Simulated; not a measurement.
**H2S (triplet): correlated methods under varied settings at distance H1–H2 along a hydrogen transfer = 0.834 Å**

Aim: run H2S (triplet) at one geometry under a spread of methods and options, and see what each costs and gives.

Computed with an electronic-structure code, Gaussian basis. Level: the settings change from run to run.

3 further runs of the same task are left out: 3 that didn't finish.

**1. The geometry**

The geometry derives from fragments relaxed apart (PBE0/def2-TZVP) and kept rigid, so it is no stationary point. A hydrogen atom is moved between rigid fragments.

3 atoms, charge 0, spin multiplicity 3.

Atoms are counted from 1 here; the program's logs count them from 0.

Bond lengths: H1–H2 0.834 Å.

**2. CASSCF(6,7)/cc-pVDZ**

in.yaml reads:

```yaml
crystal:
  periodic: [false, false, false]
  atoms:
    - {symbol: H, position_ang: [0.000000, 0.000000, -1.194000]}
    - {symbol: H, position_ang: [0.000000, 0.000000, -0.360000]}
    - {symbol: S, position_ang: [0.000000, 0.000000, 1.554000]}
basis:
  gaussian: {orbitals: cc-pVDZ}
magnetization: {spin_polarized: false, initial_magnetization: 2}
correlation: {active_space: {window: {electrons: 6, orbitals: 7}}}
```

Run with:

```sh
dft run in.yaml --threads 1 --pin off --events-out ev --progress --plain --max-ram 2393MiB
```

The program printed:

```text
Functional definition: HF
  name "HF"
  cite "Fock, Z. Phys. 61, 126 (1930) doi:10.1007/BF01340294"
  parent pbe
  exchange = exact_x
  correlation = 0
280 factors; integrals over basis functions are off by at most 1.1e-3 eV
mean field evaluation 1: about -10845.8441 eV, gradient 6.4e0 eV
mean field evaluation 2: about -10845.8446 eV, gradient 6.4e0 eV
mean field evaluation 4: about -10846.3773 eV, gradient 6.3e-1 eV
mean field evaluation 8: about -10846.3843 eV, gradient 1.1e-3 eV
mean field evaluation 16: about -10846.3843 eV, gradient 6.0e-6 eV
mean field evaluation 32: about -10846.1125 eV, gradient 3.2e-1 eV
mean field evaluation 64: about -10846.0854 eV, gradient 4.6e-1 eV
mean field -10846.38427036 eV, -398.5972699925 hartree, gradient 3.6e-6 eV, S^2 2.000000; 9 other end points of the search recorded, 0 dependent functions left out
reference -10846.38427036 eV, -398.5972699925 hartree; 10, 8 occupied and 18, 20 virtual orbitals, 280 factors
state -10847.71902032 eV, -398.6463211489 hartree
the orbitals are reached from a further start. From the first start the search ends at -10847.45096384 eV, -398.6364702549 hartree
Total energy: -10847.71902032 eV, -398.6463211489 hartree
```

Wall time 8 s (1 thread of Arm Neoverse V1, shared host).

From the report: 1,225 determinants; active occupations 1.98, 1.97, 1.00, 1.00, 0.03, 0.01, 0.01.

**3. CCSD(T)/pcseg-2**

Edit in.yaml of step 2 so:

```diff
@@ -7,4 +7,5 @@
 basis:
-  gaussian: {orbitals: cc-pVDZ}
+  gaussian: {orbitals: pcseg-2}
 magnetization: {spin_polarized: false, initial_magnetization: 2}
-correlation: {active_space: {window: {electrons: 6, orbitals: 7}}}
+hamiltonian: {xc: {name: r2SCAN}}
+correlation: {method: ccsd_t, electrons: valence}
```

Launched as before.

The program printed (excerpt; [...] marks lines left out):

```text
Functional definition: r2SCAN
  name "r2SCAN"
  cite "Furness, Kaplan, Ning, Perdew & Sun, J. Phys. Chem. Lett. 11, 8208 (2020) doi:10.1021/acs.jpclett.0c02405"
  cite "Furness, Kaplan, Ning, Perdew & Sun, J. Phys. Chem. Lett. 11, 9248 (2020) doi:10.1021/acs.jpclett.0c03077"
  parent r2scan
[...]
364 factors; integrals over basis functions are off by at most 1.1e-3 eV
[...]
mean field -10864.14697215 eV, -399.2500372433 hartree, gradient 3.0e-6 eV, S^2 2.000000; 10 other end points of the search recorded, 0 dependent functions left out
[...]
5 core orbitals not correlated: weight in the atoms' cores, before any rotation towards them, 1.000 or more for the frozen orbitals, at most 0.000 for the correlated occupied ones
reference -10846.33942147 eV, -398.5956218260 hartree; 5, 3 occupied and 52, 54 virtual orbitals, 364 factors
second order -4.23540717 eV of doubles, -0.23039539 eV of singles
cycle   1  -4.98676996 eV  change   -5.2e-1 eV  update   5.1e-2
[...]
cycle   9  -5.18867630 eV  change    2.1e-6 eV  update   9.8e-6
perturbative correction -0.14061730 eV, -0.0051675903 hartree
Total energy: -10851.66871507 eV, -398.7914697534 hartree
```

Run time: 11 s. Hardware: 1 thread of Arm Neoverse V1, shared host.

From the report: correlation -5.3293 eV; T1 0.027; largest double amplitude 0.05. The orbitals are Kohn-Sham ones, so correlation energy and T1 don't compare with those on Hartree-Fock orbitals.

**4. CCSDTQ on ROHF/6-31G**

Edit in.yaml of step 3 so:

```diff
@@ -7,5 +7,6 @@
 basis:
-  gaussian: {orbitals: pcseg-2}
+  gaussian: {orbitals: 6-31G}
 magnetization: {spin_polarized: false, initial_magnetization: 2}
-hamiltonian: {xc: {name: r2SCAN}}
-correlation: {method: ccsd_t, electrons: valence}
+correlation: {method: ccsdtq, electrons: outside_noble_gas, diis_vectors: 12}
+accuracy: high
+scf: {omitted_lower_state_checks: [cluster_reference]}
```

Same command.

The program printed (excerpt; [...] marks lines left out):

```text
Functional definition: HF
  name "HF"
  cite "Fock, Z. Phys. 61, 126 (1930) doi:10.1007/BF01340294"
  parent pbe
[...]
329 factors; integrals over basis functions are off by at most 4.0e-9 eV
[...]
mean field -10845.66223525 eV, -398.5707356914 hartree, gradient 5.2e-8 eV, S^2 2.000000; 9 other end points of the search recorded, 0 dependent functions left out
5 core orbitals not correlated: weight in the atoms' cores, before any rotation towards them, 1.000 or more for the frozen orbitals, at most 0.000 for the correlated occupied ones
reference -10845.66223525 eV, -398.5707356914 hartree; 5, 3 occupied and 7, 9 virtual orbitals, 329 factors
second order -1.04826762 eV of doubles, -0.02180927 eV of singles
cycle   1  -1.33530092 eV  change   -2.6e-1 eV  update   4.3e-2
[...]
cycle  22  -1.48482654 eV  change  -2.2e-10 eV  update  6.9e-10
Total energy: -10847.14706178 eV, -398.6253020602 hartree
Checks for a lower state left out: cluster_reference
```

Run time: 20 s. Hardware: 1 thread of Arm Neoverse V1, shared host; peak memory 0.31 GiB.

From the report: correlation -1.4848 eV; T1 0.017; largest double amplitude 0.06.

**5. BCCD on UHF/aug-cc-pVDZ**

in.yaml reads:

```yaml
crystal:
  periodic: [false, false, false]
  atoms:
    - {symbol: H, position_ang: [0.000000, 0.000000, -1.194000]}
    - {symbol: H, position_ang: [0.000000, 0.000000, -0.360000]}
    - {symbol: S, position_ang: [0.000000, 0.000000, 1.554000]}
basis:
  gaussian: {orbitals: aug-cc-pVDZ}
magnetization: {spin_polarized: true, initial_magnetization: 2}
correlation: {method: bccd, electrons: all}
accuracy: high
output: {forces: true}
```

Launched as before.

The program printed (excerpt; [...] marks lines left out):

```text
Functional definition: HF
  name "HF"
  cite "Fock, Z. Phys. 61, 126 (1930) doi:10.1007/BF01340294"
  parent pbe
[...]
755 factors; integrals over basis functions are off by at most 3.7e-9 eV
[...]
mean field -10846.59672554 eV, -398.6050775761 hartree, gradient 2.2e-8 eV, S^2 2.019638; 9 other end points of the search recorded, 0 dependent functions left out
determinant -10846.59672554 eV, -398.6050775761 hartree, with singles and doubles -10850.97246169 eV, -398.7658829136 hartree
determinant -10846.26006279 eV, -398.5927054485 hartree, with singles and doubles -10850.60655667 eV, -398.7524361525 hartree
determinant -10846.59672554 eV, -398.6050775761 hartree, with singles and doubles -10850.95848004 eV, -398.7653690977 hartree
determinant -10846.26006279 eV, -398.5927054485 hartree, with singles and doubles -10850.59192664 eV, -398.7518985085 hartree
reference -10846.59672554 eV, -398.6050775761 hartree; 10, 8 occupied and 35, 37 virtual orbitals, 755 factors
second order -3.59770715 eV of doubles, -0.00000000 eV of singles
cycle   1  -4.35904484 eV  change    2.7e-3 eV  update   1.6e-3
[...]
cycle  18  -4.35861223 eV  change   3.4e-10 eV  update  7.9e-10
[...]
Total energy: -10850.95533776 eV, -398.7652536211 hartree
Atom 0 at     0.000000     0.000000    -1.194000 Å, force     0.000000    -0.000000     1.395980 eV/Å
Atom 1 at     0.000000     0.000000    -0.360000 Å, force    -0.000000     0.000000    -2.249790 eV/Å
Atom 2 at     0.000000     0.000000     1.554000 Å, force    -0.000000    -0.000000     0.853811 eV/Å
Dipole moment:    -0.000000     0.000000    -0.047726 e Å
```

Run time: 22 s. Hardware: 1 thread of Arm Neoverse V1, shared host; peak memory 0.36 GiB.

From the report: ⟨S²⟩ of the determinant 2.020 (pure triplet: 2.00); correlation -4.3586 eV; largest double amplitude 0.04.

**6. All runs side by side**

Where basis and cores are those of an earlier FCI/6-31G run (-10847.1472 eV), and the state is the same kind, the miss against it is given.

| level | correlated | functions | energy (eV) | from FCI (meV) | time |
| --- | --- | --- | --- | --- | --- |
| CASSCF(6,7)/cc-pVDZ |  | 28 | -10847.7190 |  | 8 s |
| CCSD(T)/pcseg-2 (on r2SCAN orbitals) | valence | 62 | -10851.6687 |  | 11 s |
| CCSDTQ on ROHF/6-31G | outside noble gas | 17 | -10847.1471 | 0.1 | 20 s |
| BCCD on UHF/aug-cc-pVDZ | all | 45 | -10850.9553 |  | 22 s |

**7. What came out**

| quantity | value |
| --- | --- |
| runs | 4 |
| quickest | CASSCF(6,7)/cc-pVDZ, 8 s |
| slowest | BCCD on UHF/aug-cc-pVDZ, 22 s |

Total energies in different bases, with other cores or another treatment of relativity can't be set against each other. BCCD on UHF/aug-cc-pVDZ took 3 times as long as CASSCF(6,7)/cc-pVDZ; the jobs differ in more than the method.
